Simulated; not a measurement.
Question: W (bcc (W type), space group No. 229) is relaxed with plane-wave PAW LDA. What lattice parameters of the conventional cell result?

Answer: a = 3.136 Å.

Measured, for comparison: a (Å) 3.160 [static lattice; 0 K; as given in Daniel Mejia-Rodriguez, S. B. Trickey, Physical review. B. (2018), arXiv:1807.09216] against 3.136. The calculation is for a static lattice.

Space group Im-3m (bcc (W type)). Symmetry was held in the LDA relaxation. The run is not spin-polarised. Spin–orbit coupling is left out wherever it is not named.

Potentials: the earlier of the program's two PAW sets. The files were generated under PBE; for other functionals the program regenerates the frozen cores, and for LDA and PBEsol the local potential too.
